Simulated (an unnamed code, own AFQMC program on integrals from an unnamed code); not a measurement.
**N₂ (triplet): AFQMC on the coupled-cluster ladder, cc-pVTZ**

How near does AFQMC come to the top of the ladder for N₂ (triplet)?

Computed with the unnamed code, Gaussian basis, and an in-house AFQMC program on its integrals; all values are calculated. Level: cc-pVTZ, frozen cores.

The runs, in order: PBE (unrestricted); r2SCAN (unrestricted); PBE0 (unrestricted); B3LYP (unrestricted); CCSD(T) on UHF; wB97M-V (unrestricted); B2PLYP (unrestricted); CCSDT(Q) on UHF; Phaseless AFQMC, CISD trial on UHF; Phaseless AFQMC, single-determinant trial on UHF; Free-projection AFQMC, CISD trial on UHF.

### 1 The system

The geometry is a PBE0/def2-TZVP stationary point (not a proven minimum).

2 atoms, charge 0, spin multiplicity 3.

Atoms are counted from 1 here; the program's logs count them from 0.

Bond lengths: N1–N2 1.266 Å.

### 2 PBE (unrestricted)

in.yaml reads:

```yaml
crystal:
  periodic: [false, false, false]
  atoms:
    - {symbol: N, position_ang: [0.000000, 0.000000, 0.000000]}
    - {symbol: N, position_ang: [0.000000, 0.000000, 1.266308]}
basis:
  gaussian: {orbitals: cc-pVTZ}
magnetization: {spin_polarized: true, initial_magnetization: 2}
hamiltonian: {xc: {name: PBE}}
output: {orbitals: {seedname: orbitals}}
```

Started as:

```
> dft run in.yaml --threads 1 --pin off --events-out ev --progress --plain --max-ram 5632MiB --backend cpu
```

Standard output:

```text
Functional definition: PBE
  name "PBE"
  cite "Perdew, Burke & Ernzerhof, Phys. Rev. Lett. 77, 3865 (1996) doi:10.1103/PhysRevLett.77.3865"
  parent pbe
  parameter kappa = 0.804
  parameter beta = 0.06672455060314922
  exchange = pbe_x(kappa = kappa, mu = beta*pi^2/3)
  correlation = pbe_c(beta = beta)
350 factors; their error is unknown
mean field evaluation 1: about -2969.7357 eV, gradient 1.5e1 eV
mean field evaluation 2: about -2970.1444 eV, gradient 1.7e1 eV
mean field evaluation 4: about -2971.6559 eV, gradient 2.8e0 eV
mean field evaluation 8: about -2971.6751 eV, gradient 1.8e-1 eV
mean field evaluation 16: about -2969.7357 eV, gradient 1.5e1 eV
mean field evaluation 32: about -2971.1922 eV, gradient 6.7e-5 eV
mean field evaluation 64: about -2970.7049 eV, gradient 1.0e0 eV
mean field evaluation 96: about -2971.6752 eV, gradient 6.6e-6 eV
mean field -2971.67521168 eV, -109.2070497554 hartree, gradient 1.3e-5 eV, S^2 2.004567; 9 other end points of the search recorded, 0 dependent functions left out
reference -2971.67522195 eV, -109.2070501328 hartree; 8, 6 occupied and 52, 54 virtual orbitals, 350 factors
Total energy: -2971.67522195 eV, -109.2070501328 hartree
```

Wall time 2.1 s (1 thread, shared host); peak memory 0.72 GiB.

From the report: ⟨S²⟩ of the determinant 2.005 (pure triplet: 2.00).

### 3 r2SCAN (unrestricted)

in.yaml, as its differences from that of step 2:

```diff
@@ -8,3 +8,2 @@
 magnetization: {spin_polarized: true, initial_magnetization: 2}
-hamiltonian: {xc: {name: PBE}}
-output: {orbitals: {seedname: orbitals}}
+hamiltonian: {xc: {name: r2SCAN}}
```

Launched as before.

Standard output:

```text
Functional definition: r2SCAN
  name "r2SCAN"
  cite "Furness, Kaplan, Ning, Perdew & Sun, J. Phys. Chem. Lett. 11, 8208 (2020) doi:10.1021/acs.jpclett.0c02405"
  cite "Furness, Kaplan, Ning, Perdew & Sun, J. Phys. Chem. Lett. 11, 9248 (2020) doi:10.1021/acs.jpclett.0c03077"
  parent r2scan
  parameter k0 = 0.174
  parameter k1 = 0.065
  parameter a1 = 4.9479
  exchange = r2scan_x(k0 = k0, k1 = k1, a1 = a1)
  correlation = r2scan_c
350 factors; their error is unknown
mean field evaluation 1: about -2971.7506 eV, gradient 1.3e1 eV
mean field evaluation 2: about -2973.1372 eV, gradient 1.1e1 eV
mean field evaluation 4: about -2973.5623 eV, gradient 9.5e-1 eV
mean field evaluation 8: about -2973.5570 eV, gradient 1.7e-2 eV
mean field evaluation 16: about -2971.7506 eV, gradient 1.3e1 eV
mean field evaluation 32: about -2973.3419 eV, gradient 1.7e0 eV
mean field -2973.55699937 eV, -109.2762041777 hartree, gradient 8.7e-6 eV, S^2 2.008585; 3 other end points of the search recorded, 0 dependent functions left out
reference -2973.55700326 eV, -109.2762043205 hartree; 8, 6 occupied and 52, 54 virtual orbitals, 350 factors
Total energy: -2973.55700326 eV, -109.2762043205 hartree
```

Run time: 2.5 s. Hardware: 1 thread, shared host; peak memory 0.72 GiB.

From the report: ⟨S²⟩ of the determinant 2.009 (pure triplet: 2.00).

### 4 PBE0 (unrestricted)

in.yaml, as its differences from that of step 3:

```diff
@@ -8,2 +8,3 @@
 magnetization: {spin_polarized: true, initial_magnetization: 2}
-hamiltonian: {xc: {name: r2SCAN}}
+hamiltonian: {xc: {name: PBE0}}
+output: {orbitals: {seedname: orbitals}}
```

The command is unchanged.

Standard output:

```text
Functional definition: PBE0
  name "PBE0"
  cite "Adamo & Barone, J. Chem. Phys. 110, 6158 (1999) doi:10.1063/1.478522"
  cite "Perdew, Burke & Ernzerhof, Phys. Rev. Lett. 77, 3865 (1996) doi:10.1103/PhysRevLett.77.3865"
  parent pbe
  parameter a = 0.25
  parameter kappa = 0.804
  parameter beta = 0.06672455060314922
  exchange = (1 - a)*pbe_x(kappa = kappa, mu = beta*pi^2/3) + a*exact_x
  correlation = pbe_c(beta = beta)
356 factors; their error is unknown
mean field evaluation 1: about -2970.3178 eV, gradient 9.9e0 eV
mean field evaluation 2: about -2970.5733 eV, gradient 6.3e0 eV
mean field evaluation 4: about -2970.7270 eV, gradient 6.3e-2 eV
mean field evaluation 8: about -2970.7277 eV, gradient 2.5e-3 eV
mean field evaluation 16: about -2970.8046 eV, gradient 9.4e-1 eV
mean field evaluation 32: about -2970.7396 eV, gradient 1.2e-1 eV
mean field -2971.64284546 eV, -109.2058603190 hartree, gradient 5.2e-5 eV, S^2 2.006046; 3 other end points of the search recorded, 0 dependent functions left out
reference -2971.64285321 eV, -109.2058606034 hartree; 8, 6 occupied and 52, 54 virtual orbitals, 356 factors
Total energy: -2971.64285321 eV, -109.2058606034 hartree
```

It took 1.7 s on 1 thread, shared host; peak memory 0.72 GiB.

From the report: ⟨S²⟩ of the determinant 2.006 (pure triplet: 2.00).

### 5 B3LYP (unrestricted)

in.yaml, as its differences from that of step 4:

```diff
@@ -8,3 +8,2 @@
 magnetization: {spin_polarized: true, initial_magnetization: 2}
-hamiltonian: {xc: {name: PBE0}}
-output: {orbitals: {seedname: orbitals}}
+hamiltonian: {xc: {name: B3LYP}}
```

Launched as before.

Standard output (excerpt; [...] marks lines left out):

```text
Functional definition: B3LYP
  name "B3LYP"
  cite "Stephens, Devlin, Chabalowski & Frisch, J. Phys. Chem. 98, 11623 (1994) doi:10.1021/j100096a001"
  cite "Becke, Phys. Rev. A 38, 3098 (1988) doi:10.1103/PhysRevA.38.3098"
  cite "Lee, Yang & Parr, Phys. Rev. B 37, 785 (1988) doi:10.1103/PhysRevB.37.785"
  cite "Vosko, Wilk & Nusair, Can. J. Phys. 58, 1200 (1980) doi:10.1139/p80-159"
[...]
350 factors; their error is unknown
[...]
mean field -2975.03428864 eV, -109.3304935567 hartree, gradient 2.2e-5 eV, S^2 2.004953; 5 other end points of the search recorded, 0 dependent functions left out
reference -2975.03438060 eV, -109.3304969364 hartree; 8, 6 occupied and 52, 54 virtual orbitals, 350 factors
Total energy: -2975.03438060 eV, -109.3304969364 hartree
```

Wall time 1.8 s (1 thread, shared host); peak memory 0.72 GiB.

From the report: ⟨S²⟩ of the determinant 2.005 (pure triplet: 2.00).

### 6 CCSD(T) on UHF

in.yaml, as its differences from that of step 5:

```diff
@@ -8,2 +8,2 @@
 magnetization: {spin_polarized: true, initial_magnetization: 2}
-hamiltonian: {xc: {name: B3LYP}}
+correlation: {method: ccsd_t, electrons: outside_noble_gas, hamiltonian_folder: ham}
```

Started as:

```
> dft run in.yaml --threads 1 --pin off --events-out ev --progress --plain --max-ram 16896MiB --backend cuda --devices 0, --max-vram 18GiB
```

Standard output (excerpt; [...] marks lines left out):

```text
Functional definition: HF
  name "HF"
  cite "Fock, Z. Phys. 61, 126 (1930) doi:10.1007/BF01340294"
  parent pbe
[...]
363 factors; integrals over basis functions are off by at most 6.6e-4 eV
[...]
mean field -2960.24781945 eV, -108.7871008366 hartree, gradient 2.9e-6 eV, S^2 2.277408; 16 other end points of the search recorded, 0 dependent functions left out
determinant -2960.24781945 eV, -108.7871008366 hartree, with singles and doubles -2969.18050493 eV, -109.1153709733 hartree
determinant -2959.02801167 eV, -108.7422737275 hartree, with singles and doubles -2968.18370355 eV, -109.0787391985 hartree
determinant -2958.29937450 eV, -108.7154968055 hartree, with singles and doubles -2968.14044944 eV, -109.0771496392 hartree
determinant -2958.01748246 eV, -108.7051374641 hartree, with singles and doubles -2968.24524742 eV, -109.0810008937 hartree
determinant -2960.15968349 eV, -108.7838619000 hartree, with singles and doubles -2969.25095296 eV, -109.1179598907 hartree
2 core orbitals not correlated: weight in the atoms' cores, before any rotation towards them, 1.000 or more for the frozen orbitals, at most 0.000 for the correlated occupied ones
reference -2960.24781945 eV, -108.7871008366 hartree; 6, 4 occupied and 52, 54 virtual orbitals, 363 factors
second order -7.69858816 eV of doubles, -0.00000000 eV of singles
cycle   1  -8.87072995 eV  change   -8.6e-1 eV  update   2.4e-2
[...]
cycle  13  -8.92994355 eV  change   -2.8e-6 eV  update   3.4e-6
perturbative correction -0.48826236 eV, -0.0179433109 hartree
WARN: the results are in doubt because among natural orbitals full CI differs from the method by -0.081 eV
Total energy: -2969.66602536 eV, -109.1332135201 hartree
In doubt: among natural orbitals full CI differs from the method by -0.081 eV
```

Run time: 11 s. Hardware: 1 × H100 (card shared with other runs) with 1 thread, shared host; peak host memory 0.83 GiB.

From the report: ⟨S²⟩ of the determinant 2.277 (pure triplet: 2.00); correlation -9.4182 eV; T1 0.064; largest double amplitude 0.16. The program marks this result as in doubt; its last lines say why.

This run also writes the integrals to the folder ham.

### 7 wB97M-V (unrestricted)

in.yaml, as its differences from that of step 6:

```diff
@@ -8,2 +8,3 @@
 magnetization: {spin_polarized: true, initial_magnetization: 2}
-correlation: {method: ccsd_t, electrons: outside_noble_gas, hamiltonian_folder: ham}
+hamiltonian: {xc: {name: wB97M-V}}
+output: {orbitals: {seedname: orbitals}}
```

Started as:

```
> dft run in.yaml --threads 1 --pin off --events-out ev --progress --plain --max-ram 5632MiB --backend cpu
```

Standard output (excerpt; [...] marks lines left out):

```text
Functional definition: wB97M-V
  name "wB97M-V"
  cite "Mardirossian & Head-Gordon, J. Chem. Phys. 144, 214110 (2016) doi:10.1063/1.4952647"
  cite "Becke, J. Chem. Phys. 107, 8554 (1997) doi:10.1063/1.475007"
  cite "Vydrov & Van Voorhis, J. Chem. Phys. 133, 244103 (2010) doi:10.1063/1.3521275"
  # Of w^i u^j: cxij and so on, Table III.
[...]
  gx(w, u) = 1 - cx + cx01*u + cx10*w
  gss(w, u) = css00 + css04*u^4 + css10*w + css20*w^2 + css43*w^4*u^3
  gos(w, u) = cos00 + cos10*w + (cos20 + cos21*u)*w^2 + (cos60 + cos61*u)*w^6
[...]
      + integral(e_c_pw_mod_opposite_spin*gos(b97_w_opposite, b97_u_opposite)) + vv10(b, c)
350 factors; their error is unknown
54 factors; integrals over basis functions are off by at most 1.2e-4 eV
[...]
mean field -2974.11762980 eV, -109.2968069657 hartree, gradient 5.7e-6 eV, S^2 2.003667; 4 other end points of the search recorded, 0 dependent functions left out
reference -2974.11764581 eV, -109.2968075540 hartree; 8, 6 occupied and 52, 54 virtual orbitals, 350 factors
Total energy: -2974.11764581 eV, -109.2968075540 hartree
```

Run time: 6 s. Hardware: 1 thread, shared host; peak memory 0.72 GiB.

From the report: ⟨S²⟩ of the determinant 2.004 (pure triplet: 2.00).

### 8 B2PLYP (unrestricted)

in.yaml, as its differences from that of step 7:

```diff
@@ -8,3 +8,3 @@
 magnetization: {spin_polarized: true, initial_magnetization: 2}
-hamiltonian: {xc: {name: wB97M-V}}
-output: {orbitals: {seedname: orbitals}}
+hamiltonian: {xc: {name: B2PLYP}}
+correlation: {electrons: outside_noble_gas}
```

The command is unchanged.

Standard output (excerpt; [...] marks lines left out):

```text
Functional definition: B2PLYP
  name "B2PLYP"
  cite "Grimme, J. Chem. Phys. 124, 034108 (2006) doi:10.1063/1.2148954"
  cite "Becke, Phys. Rev. A 38, 3098 (1988) doi:10.1103/PhysRevA.38.3098"
  cite "Lee, Yang & Parr, Phys. Rev. B 37, 785 (1988) doi:10.1103/PhysRevB.37.785"
[...]
363 factors; integrals over basis functions are off by at most 6.6e-4 eV
[...]
mean field -2970.09587066 eV, -109.1490100435 hartree, gradient 8.1e-7 eV, S^2 2.007936; 6 other end points of the search recorded, 0 dependent functions left out
2 core orbitals not correlated: weight in the atoms' cores, before any rotation towards them, 1.000 or more for the frozen orbitals, at most 0.000 for the correlated occupied ones
reference -2970.09592967 eV, -109.1490122119 hartree; 6, 4 occupied and 52, 54 virtual orbitals, 363 factors
second order -10.37630739 eV of doubles, -0.00000000 eV of singles
Total energy: -2972.89753266 eV, -109.2519692229 hartree
```

It took 1.7 s on 1 thread, shared host; peak memory 0.72 GiB.

From the report: ⟨S²⟩ of the determinant 2.008 (pure triplet: 2.00).

[end of part 1 of 2]

Hardware used for the timed runs behind this: one thread (processor not recorded), plus one NVIDIA H100 GPU for 2 of the runs. Some GPUs were shared with other jobs. The unnamed code was a development build.
